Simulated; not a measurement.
**SiNHO (triplet): one geometry, many settings**

What do other methods and options give for SiNHO (triplet) at this geometry, and how long do they take?

Computed with an electronic-structure code, Gaussian basis. Level: the settings change from run to run.

31 further runs of the same task are left out: 4 for a known fault of the program, 8 that didn't finish, 19 set aside as unsound or not needed. Runs told in other sessions of the task aren't counted.

### Step 1. The system

The geometry is a PBE0/def2-TZVP stationary point (not a proven minimum).

4 atoms, charge 0, spin multiplicity 3.

Atoms are counted from 1 here; the program's logs count them from 0.

Bond lengths: O1–N2 1.191 Å, N2–Si3 1.782 Å, Si3–H4 1.519 Å. Angles: O1–N2–Si3 136.4°, N2–Si3–H4 90.8°.

### Step 2. MP2 on UHF/def2-SVP

Input file in.yaml:

```yaml
crystal:
  periodic: [false, false, false]
  atoms:
    - {symbol: O, position_ang: [0.000000, -0.144299, 1.624079]}
    - {symbol: N, position_ang: [0.000000, 0.380867, 0.555568]}
    - {symbol: Si, position_ang: [0.000000, -0.153981, -1.144069]}
    - {symbol: H, position_ang: [0.000000, 1.288393, -1.621334]}
basis:
  gaussian: {orbitals: def2-SVP, fitting: {mean_field: def2-universal-jkfit}}
magnetization: {spin_polarized: true, initial_magnetization: 2}
correlation: {method: mp2, electrons: valence}
output: {forces: true}
```

Started as:

```
dft run in.yaml --threads 1 --pin off --events-out ev --progress --plain --max-ram 2393MiB
```

What it wrote:

```text
Functional definition: HF
  name "HF"
  cite "Fock, Z. Phys. 61, 126 (1930) doi:10.1007/BF01340294"
  parent pbe
  exchange = exact_x
  correlation = 0
300 factors; integrals over basis functions are off by at most 3.9e-1 eV
mean field evaluation 1: about -11386.4333 eV, gradient 1.5e1 eV
mean field evaluation 2: about -11387.6308 eV, gradient 9.5e0 eV
mean field evaluation 4: about -11388.1673 eV, gradient 1.6e0 eV
mean field evaluation 8: about -11388.2401 eV, gradient 5.2e-3 eV
mean field evaluation 16: about -11388.2430 eV, gradient 1.6e-4 eV
mean field evaluation 32: about -11388.2425 eV, gradient 4.8e-2 eV
mean field -11388.24297639 eV, -418.5102101539 hartree, gradient 2.8e-6 eV, S^2 2.091400; 6 other end points of the search recorded, 0 dependent functions left out
7 core orbitals not correlated: weight in the atoms' cores, before any rotation towards them, 1.000 or more for the frozen orbitals, at most 0.000 for the correlated occupied ones
reference -11388.24297639 eV, -418.5102101539 hartree; 9, 7 occupied and 35, 37 virtual orbitals, 300 factors
second order -10.63538109 eV of doubles, -0.00000000 eV of singles
the calculation of the forces begins
WARN: the results are in doubt because the forces break the atoms' symmetry
Total energy: -11398.87835748 eV, -418.9010532000 hartree
Atom 0 at     0.000000    -0.144299     1.624079 Å, force     0.255809    -0.388979     0.614109 eV/Å
Atom 1 at     0.000000     0.380867     0.555568 Å, force    -0.377775     0.721725    -0.573798 eV/Å
Atom 2 at     0.000000    -0.153981    -1.144069 Å, force    -0.016401    -0.454164    -0.312723 eV/Å
Atom 3 at     0.000000     1.288393    -1.621334 Å, force     0.138366     0.121418     0.272412 eV/Å
Dipole moment:     0.035800     0.138253    -0.135745 e Å
In doubt: the forces break the atoms' symmetry
```

Wall time 1.2 s (1 thread of Arm Neoverse V2, shared host).

From the report: ⟨S²⟩ of the determinant 2.091 (pure triplet: 2.00). Mind the lines of doubt at the end of the log.

### Step 3. BCCD(T) on ROHF/STO-3G

Input file in.yaml:

```yaml
crystal:
  periodic: [false, false, false]
  atoms:
    - {symbol: O, position_ang: [0.000000, -0.144299, 1.624079]}
    - {symbol: N, position_ang: [0.000000, 0.380867, 0.555568]}
    - {symbol: Si, position_ang: [0.000000, -0.153981, -1.144069]}
    - {symbol: H, position_ang: [0.000000, 1.288393, -1.621334]}
basis:
  gaussian: {orbitals: STO-3G}
magnetization: {spin_polarized: false, initial_magnetization: 2}
correlation: {method: bccd_t, electrons: valence}
accuracy: high
```

Launched as before.

What it wrote:

```text
Functional definition: HF
  name "HF"
  cite "Fock, Z. Phys. 61, 126 (1930) doi:10.1007/BF01340294"
  parent pbe
  exchange = exact_x
  correlation = 0
351 factors; integrals over basis functions are off by at most 3.1e-8 eV
mean field evaluation 1: about -11254.3565 eV, gradient 1.5e1 eV
mean field evaluation 2: about -11254.4668 eV, gradient 1.5e1 eV
mean field evaluation 4: about -11256.1169 eV, gradient 1.9e0 eV
mean field evaluation 8: about -11256.2636 eV, gradient 2.0e-1 eV
mean field evaluation 16: about -11256.2687 eV, gradient 2.7e-6 eV
mean field evaluation 32: about -11256.2607 eV, gradient 2.6e-1 eV
mean field evaluation 64: about -11253.4433 eV, gradient 4.4e-1 eV
mean field evaluation 96: about -11252.6459 eV, gradient 2.5e-3 eV
mean field -11256.26873480 eV, -413.6602462309 hartree, gradient 3.1e-8 eV, S^2 2.000000; 7 other end points of the search recorded, 0 dependent functions left out
mean field evaluation 128: about -11255.4663 eV, gradient 3.8e0 eV
mean field evaluation 160: about -11253.6970 eV, gradient 2.6e-4 eV
determinant -11256.26873480 eV, -413.6602462309 hartree, with singles and doubles -11260.42840817 eV, -413.8131114078 hartree
determinant -11253.44458681 eV, -413.5564607065 hartree, with singles and doubles -11258.33737980 eV, -413.7362675324 hartree
7 core orbitals not correlated: weight in the atoms' cores, before any rotation towards them, 1.000 or more for the frozen orbitals, at most 0.000 for the correlated occupied ones
reference -11256.26873480 eV, -413.6602462309 hartree; 9, 7 occupied and 4, 6 virtual orbitals, 351 factors
second order -3.22186880 eV of doubles, -0.03321771 eV of singles
cycle   1  -4.14095790 eV  change    1.9e-2 eV  update   3.0e-2
cycle   2  -4.13218743 eV  change    8.8e-3 eV  update   9.5e-3
cycle   3  -4.12540602 eV  change    6.8e-3 eV  update   6.7e-3
cycle   4  -4.12515870 eV  change    2.5e-4 eV  update   5.0e-3
cycle   5  -4.12466874 eV  change    4.9e-4 eV  update   3.1e-3
cycle   6  -4.12406810 eV  change    6.0e-4 eV  update   1.1e-3
cycle   7  -4.12373063 eV  change    3.4e-4 eV  update   4.5e-4
cycle   8  -4.12389202 eV  change   -1.6e-4 eV  update   1.8e-4
cycle   9  -4.12389672 eV  change   -4.7e-6 eV  update   1.0e-4
cycle  10  -4.12383784 eV  change    5.9e-5 eV  update   4.2e-5
cycle  11  -4.12385330 eV  change   -1.5e-5 eV  update   1.5e-5
cycle  12  -4.12385942 eV  change   -6.1e-6 eV  update   7.3e-6
cycle  13  -4.12386378 eV  change   -4.4e-6 eV  update   3.4e-6
cycle  14  -4.12386521 eV  change   -1.4e-6 eV  update   1.5e-6
cycle  15  -4.12386623 eV  change   -1.0e-6 eV  update   6.8e-7
cycle  16  -4.12386676 eV  change   -5.3e-7 eV  update   2.9e-7
cycle  17  -4.12386649 eV  change    2.7e-7 eV  update   1.4e-7
cycle  18  -4.12386650 eV  change   -1.1e-8 eV  update   7.7e-8
cycle  19  -4.12386640 eV  change    1.0e-7 eV  update   5.2e-8
cycle  20  -4.12386621 eV  change    1.9e-7 eV  update   9.0e-8
cycle  21  -4.12386621 eV  change   9.7e-10 eV  update   3.9e-8
cycle  22  -4.12386618 eV  change    2.6e-8 eV  update   1.6e-8
cycle  23  -4.12386618 eV  change   -2.3e-9 eV  update   7.6e-9
cycle  24  -4.12386618 eV  change    1.4e-9 eV  update   3.8e-9
cycle  25  -4.12386618 eV  change   7.1e-10 eV  update   1.8e-9
cycle  26  -4.12386618 eV  change   1.9e-10 eV  update  9.1e-10
perturbative correction -0.16796952 eV, -0.0061727660 hartree
Total energy: -11260.56057050 eV, -413.8179682838 hartree
```

It took 0.97 s on 1 thread of Arm Neoverse V2, shared host.

From the report: correlation -4.2918 eV; largest double amplitude 0.10.

### Step 4. MP2 on ROHF/cc-pVDZ

Edit in.yaml of step 3 so:

```diff
@@ -8,5 +8,5 @@
 basis:
-  gaussian: {orbitals: STO-3G}
+  gaussian: {orbitals: cc-pVDZ}
 magnetization: {spin_polarized: false, initial_magnetization: 2}
-correlation: {method: bccd_t, electrons: valence}
-accuracy: high
+correlation: {method: mp2, electrons: outside_noble_gas}
+scf: {lower_state_search: off}
```

Same command.

What it wrote:

```text
Functional definition: HF
  name "HF"
  cite "Fock, Z. Phys. 61, 126 (1930) doi:10.1007/BF01340294"
  parent pbe
  exchange = exact_x
  correlation = 0
these checks for a lower state are left out or cut short: stability, starts, cluster_reference, orbital_swaps, neighbouring_geometries, increment
494 factors; integrals over basis functions are off by at most 1.0e-3 eV
mean field evaluation 1: about -11391.6099 eV, gradient 1.9e1 eV
mean field evaluation 2: about -11391.7051 eV, gradient 1.9e1 eV
mean field evaluation 4: about -11393.3021 eV, gradient 4.0e0 eV
mean field evaluation 8: about -11393.5045 eV, gradient 8.3e-1 eV
mean field evaluation 16: about -11393.5254 eV, gradient 1.6e-6 eV
mean field -11393.52539083 eV, -418.7043353041 hartree, gradient 4.4e-6 eV, S^2 2.000000; 0 other end points of the search recorded, 0 dependent functions left out
7 core orbitals not correlated: weight in the atoms' cores, before any rotation towards them, 1.000 or more for the frozen orbitals, at most 0.000 for the correlated occupied ones
reference -11393.52539083 eV, -418.7043353041 hartree; 9, 7 occupied and 35, 37 virtual orbitals, 494 factors
second order -11.18222779 eV of doubles, -0.22724245 eV of singles
Total energy: -11404.93486107 eV, -419.1236256017 hartree
Checks for a lower state left out: stability, starts, cluster_reference, orbital_swaps, neighbouring_geometries, increment
```

Wall time 0.3 s (1 thread of Arm Neoverse V2, shared host).

### Step 5. CCSDT(Q)/B on ROHF/STO-3G

Edit in.yaml of step 4 so:

```diff
@@ -8,5 +8,4 @@
 basis:
-  gaussian: {orbitals: cc-pVDZ}
+  gaussian: {orbitals: STO-3G}
 magnetization: {spin_polarized: false, initial_magnetization: 2}
-correlation: {method: mp2, electrons: outside_noble_gas}
-scf: {lower_state_search: off}
+correlation: {method: ccsdt_q_b, electrons: all, diis_vectors: 4}
```

Launched as before.

What it wrote:

```text
Functional definition: HF
  name "HF"
  cite "Fock, Z. Phys. 61, 126 (1930) doi:10.1007/BF01340294"
  parent pbe
  exchange = exact_x
  correlation = 0
345 factors; integrals over basis functions are off by at most 4.4e-8 eV
mean field evaluation 1: about -11254.3615 eV, gradient 1.5e1 eV
mean field evaluation 2: about -11254.4671 eV, gradient 1.5e1 eV
mean field evaluation 4: about -11256.1168 eV, gradient 1.9e0 eV
mean field evaluation 8: about -11256.2635 eV, gradient 2.0e-1 eV
mean field evaluation 16: about -11256.2687 eV, gradient 2.9e-6 eV
mean field evaluation 32: about -11255.9292 eV, gradient 2.1e0 eV
mean field evaluation 64: about -11253.4445 eV, gradient 2.7e-2 eV
mean field evaluation 96: about -11252.6459 eV, gradient 2.0e-4 eV
mean field -11256.26873480 eV, -413.6602462307 hartree, gradient 2.9e-6 eV, S^2 2.000000; 7 other end points of the search recorded, 0 dependent functions left out
mean field evaluation 128: about -11255.4653 eV, gradient 3.8e0 eV
mean field evaluation 160: about -11255.4178 eV, gradient 5.2e0 eV
determinant -11256.26873480 eV, -413.6602462307 hartree, with singles and doubles -11260.50434766 eV, -413.8159021324 hartree
determinant -11253.44458681 eV, -413.5564607064 hartree, with singles and doubles -11258.40470864 eV, -413.7387418217 hartree
reference -11256.26873480 eV, -413.6602462307 hartree; 16, 14 occupied and 4, 6 virtual orbitals, 345 factors
second order -3.30850115 eV of doubles, -0.03351644 eV of singles
cycle   1  -3.76208441 eV  change   -4.2e-1 eV  update   1.1e-1
cycle   2  -4.09169632 eV  change   -3.3e-1 eV  update   5.4e-2
cycle   3  -4.31477016 eV  change   -2.2e-1 eV  update   4.4e-2
cycle   4  -4.36339697 eV  change   -4.9e-2 eV  update   2.3e-2
cycle   5  -4.38459682 eV  change   -2.1e-2 eV  update   1.6e-2
cycle   6  -4.40494512 eV  change   -2.0e-2 eV  update   9.7e-3
cycle   7  -4.41712235 eV  change   -1.2e-2 eV  update   6.5e-3
cycle   8  -4.42220415 eV  change   -5.1e-3 eV  update   4.0e-3
cycle   9  -4.42586637 eV  change   -3.7e-3 eV  update   2.1e-3
cycle  10  -4.42840050 eV  change   -2.5e-3 eV  update   1.3e-3
cycle  11  -4.43035051 eV  change   -2.0e-3 eV  update   8.6e-4
cycle  12  -4.43116671 eV  change   -8.2e-4 eV  update   5.2e-4
cycle  13  -4.43175187 eV  change   -5.9e-4 eV  update   3.5e-4
cycle  14  -4.43224224 eV  change   -4.9e-4 eV  update   2.6e-4
cycle  15  -4.43247589 eV  change   -2.3e-4 eV  update   1.8e-4
cycle  16  -4.43264861 eV  change   -1.7e-4 eV  update   1.0e-4
cycle  17  -4.43282869 eV  change   -1.8e-4 eV  update   6.8e-5
cycle  18  -4.43292919 eV  change   -1.0e-4 eV  update   4.2e-5
cycle  19  -4.43295522 eV  change   -2.6e-5 eV  update   2.3e-5
cycle  20  -4.43296477 eV  change   -9.6e-6 eV  update   1.4e-5
cycle  21  -4.43298271 eV  change   -1.8e-5 eV  update   1.0e-5
cycle  22  -4.43298292 eV  change   -2.1e-7 eV  update   6.1e-6
cycle  23  -4.43299031 eV  change   -7.4e-6 eV  update   4.2e-6
cycle  24  -4.43299518 eV  change   -4.9e-6 eV  update   3.0e-6
cycle  25  -4.43300078 eV  change   -5.6e-6 eV  update   2.1e-6
cycle  26  -4.43300351 eV  change   -2.7e-6 eV  update   1.4e-6
cycle  27  -4.43300460 eV  change   -1.1e-6 eV  update   8.1e-7
perturbative correction -0.01882570 eV, -0.0006918319 hartree
Total energy: -11260.72056510 eV, -413.8238479770 hartree
```

Wall time 17 s (1 thread of Arm Neoverse V2, shared host); peak memory 0.74 GiB.

From the report: correlation -4.4518 eV; T1 0.036; largest double amplitude 0.15.

### Step 6. CCSD on UHF/cc-pVDZ

Edit in.yaml of step 5 so:

```diff
@@ -8,4 +8,5 @@
 basis:
-  gaussian: {orbitals: STO-3G}
-magnetization: {spin_polarized: false, initial_magnetization: 2}
-correlation: {method: ccsdt_q_b, electrons: all, diis_vectors: 4}
+  gaussian: {orbitals: cc-pVDZ}
+magnetization: {spin_polarized: true, initial_magnetization: 2}
+correlation: {method: ccsd, electrons: outside_noble_gas}
+accuracy: high
```

Launched as before.

What it wrote:

```text
Functional definition: HF
  name "HF"
  cite "Fock, Z. Phys. 61, 126 (1930) doi:10.1007/BF01340294"
  parent pbe
  exchange = exact_x
  correlation = 0
1078 factors; integrals over basis functions are off by at most 3.3e-9 eV
mean field evaluation 1: about -11392.1165 eV, gradient 1.4e1 eV
mean field evaluation 2: about -11392.2122 eV, gradient 1.4e1 eV
mean field evaluation 4: about -11393.7116 eV, gradient 3.2e0 eV
mean field evaluation 8: about -11393.8931 eV, gradient 5.1e-1 eV
mean field evaluation 16: about -11393.9022 eV, gradient 2.1e-6 eV
mean field evaluation 32: about -11393.9055 eV, gradient 7.4e-4 eV
mean field evaluation 64: about -11393.9022 eV, gradient 2.1e-4 eV
mean field evaluation 96: about -11393.7311 eV, gradient 1.5e0 eV
mean field evaluation 128: about -11392.0256 eV, gradient 9.9e-1 eV
mean field evaluation 160: about -11391.8158 eV, gradient 2.8e-2 eV
mean field evaluation 192: about -11392.3118 eV, gradient 2.1e-2 eV
mean field evaluation 224: about -11391.4984 eV, gradient 8.6e-2 eV
mean field evaluation 256: about -11391.4644 eV, gradient 5.8e-3 eV
mean field evaluation 288: about -11391.9976 eV, gradient 7.4e-1 eV
mean field evaluation 320: about -11391.8158 eV, gradient 2.3e-2 eV
mean field evaluation 352: about -11389.5919 eV, gradient 1.1e0 eV
mean field -11393.90549831 eV, -418.7183039965 hartree, gradient 2.0e-8 eV, S^2 2.095808; 11 other end points of the search recorded, 0 dependent functions left out
determinant -11393.90549831 eV, -418.7183039965 hartree, with singles and doubles -11405.48398733 eV, -419.1438056196 hartree
determinant -11392.31146007 eV, -418.6597241716 hartree, with singles and doubles -11403.53114187 eV, -419.0720398725 hartree
determinant -11392.03774488 eV, -418.6496653237 hartree, with singles and doubles -11403.45364418 eV, -419.0691918851 hartree
determinant -11391.81585121 eV, -418.6415108817 hartree, with singles and doubles -11403.42176221 eV, -419.0680202443 hartree
determinant -11391.49869522 eV, -418.6298556142 hartree, with singles and doubles -11403.59728533 eV, -419.0744706001 hartree
determinant -11391.46435551 eV, -418.6285936532 hartree, with singles and doubles -11403.55586298 eV, -419.0729483568 hartree
determinant -11393.90219863 eV, -418.7181827354 hartree, with singles and doubles -11405.49526621 eV, -419.1442201108 hartree
determinant -11393.90549831 eV, -418.7183039965 hartree, with singles and doubles -11405.50217031 eV, -419.1444738318 hartree
determinant -11393.90219863 eV, -418.7181827354 hartree, with singles and doubles -11405.50536709 eV, -419.1445913114 hartree
7 core orbitals not correlated: weight in the atoms' cores, before any rotation towards them, 1.000 or more for the frozen orbitals, at most 0.000 for the correlated occupied ones
reference -11393.90219863 eV, -418.7181827354 hartree; 9, 7 occupied and 35, 37 virtual orbitals, 1078 factors
second order -10.77503664 eV of doubles, -0.00000000 eV of singles
cycle   1  -11.60317197 eV  change   -3.5e-6 eV  update   5.2e-6
cycle   2  -11.60317445 eV  change   -2.5e-6 eV  update   3.6e-6
cycle   3  -11.60317682 eV  change   -2.4e-6 eV  update   2.4e-6
cycle   4  -11.60317461 eV  change    2.2e-6 eV  update   6.5e-7
cycle   5  -11.60317438 eV  change    2.3e-7 eV  update   3.2e-7
cycle   6  -11.60317466 eV  change   -2.8e-7 eV  update   1.4e-7
cycle   7  -11.60317484 eV  change   -1.8e-7 eV  update   9.0e-8
cycle   8  -11.60317484 eV  change    2.0e-9 eV  update   5.7e-8
cycle   9  -11.60317489 eV  change   -5.4e-8 eV  update   4.0e-8
cycle  10  -11.60317477 eV  change    1.3e-7 eV  update   1.1e-7
cycle  11  -11.60317478 eV  change   -1.4e-8 eV  update   3.7e-8
cycle  12  -11.60317478 eV  change  -5.0e-11 eV  update   1.5e-8
cycle  13  -11.60317477 eV  change    5.2e-9 eV  update   6.6e-9
cycle  14  -11.60317477 eV  change    1.4e-9 eV  update   3.2e-9
cycle  15  -11.60317477 eV  change   8.0e-10 eV  update   1.6e-9
Total energy: -11405.50537340 eV, -419.1445915434 hartree
```

Wall time 18 s (1 thread of Arm Neoverse V2, shared host).

From the report: ⟨S²⟩ of the determinant 2.029 (pure triplet: 2.00); correlation -11.6032 eV; T1 0.038; largest double amplitude 0.07.

### Step 7. All runs side by side

Where basis and cores are those of an earlier UCCSDT(Q)/cc-pVDZ run (-11406.0303 eV), and the records show the same count of frozen orbitals and kind of state, the miss against it is given; a blank cell means that this couldn't be shown. † marks a result that the program doubts.

| level | correlated | functions | energy (eV) | from UCCSDT(Q) (meV) | time |
| --- | --- | --- | --- | --- | --- |
| MP2 on UHF/def2-SVP † | valence | 51 | -11398.8784 |  | 1.2 s |
| BCCD(T) on ROHF/STO-3G | valence | 20 | -11260.5606 |  | 0.97 s |
| MP2 on ROHF/cc-pVDZ | outside noble gas | 51 | -11404.9349 | 1095.5 | 0.3 s |
| CCSDT(Q)/B on ROHF/STO-3G | all | 20 | -11260.7206 |  | 17 s |
| CCSD on UHF/cc-pVDZ | outside noble gas | 51 | -11405.5054 | 525.0 | 18 s |

### Step 8. Results

| quantity | value |
| --- | --- |
| runs | 5 |
| quickest | MP2 on ROHF/cc-pVDZ, 0.3 s |
| slowest | CCSD on UHF/cc-pVDZ, 18 s |

Total energies in different bases, with other cores or another treatment of relativity can't be set against each other. CCSD on UHF/cc-pVDZ took 62 times as long as MP2 on ROHF/cc-pVDZ; the jobs differ in more than the method. Among the correlated runs with a miss given, it spans +525 to +1095 meV.
